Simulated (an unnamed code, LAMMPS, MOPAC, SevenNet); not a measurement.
**Lattice constant a of zinc-blende HgS (metastable phase): levels of theory against measurement**

Reference value: 5.841 Å (measured, 295 K, not corrected to a static lattice; as tabulated in Cardona et al. (2009), arXiv:0908.2634).

```tsv
level (code)	value (Å)	difference (%)
Stillinger–Weber CdTeZnSeHgS0.sw (LAMMPS)	5.858	+0.29
AM1 semi-empirical Hartree-Fock (MOPAC)	5.801	-0.68
SevenNet-0	6.010	+2.89
LDA (unnamed code)	5.812	-0.50
PBE (unnamed code)	5.991	+2.57
PBE-D4 (unnamed code)	5.914	+1.25
Hartree–Fock (unnamed code)	6.062	+3.78
```

Leaving aside Stillinger–Weber CdTeZnSeHgS0.sw (doubt noted below): The reference is not for a static lattice or low temperature, so close values are not ranked against it. Off by more than 1.25 %, or 1.75 % on the side where a correction would as a rule narrow the miss (bounds picked here): Hartree–Fock (+3.78 %), SevenNet-0 (+2.89 %), PBE (+2.57 %).

The reference isn't brought to a static lattice, while the calculations are for one, so the differences are not the levels' errors alone. A static lattice is as a rule a little smaller than the measured one.  Density-functional levels without +SOC have no spin–orbit coupling. Stillinger–Weber CdTeZnSeHgS0.sw: the potential file covers more elements than this solid holds. AM1 semi-empirical Hartree-Fock (MOPAC): the method was fitted mainly to molecules. AM1 semi-empirical Hartree-Fock (MOPAC): the run uses a supercell at the zone centre in place of a k mesh. Hartree–Fock: the cell's volume is over a tenth larger than the measured one. The structure was held to zinc blende with only the volume free, so this is no change of phase; the level leaves out electron correlation, which as a rule shortens such bonds. Cutoffs and k meshes differ between the levels. The unnamed code's density-functional and Hartree–Fock values are scalar-relativistic unless marked +SOC, with PAW data made under PBE.

Empirical potentials (Stillinger–Weber CdTeZnSeHgS0.sw) are fitted to chosen data: where that held the value shown, agreement is built in, and what lay outside the fit can be far off. Machine-learned potentials (SevenNet-0) are trained on DFT data: a solid inside that data is no test of them.

Differences are worked out from the printed values.

The unnamed code is a first-principles code.
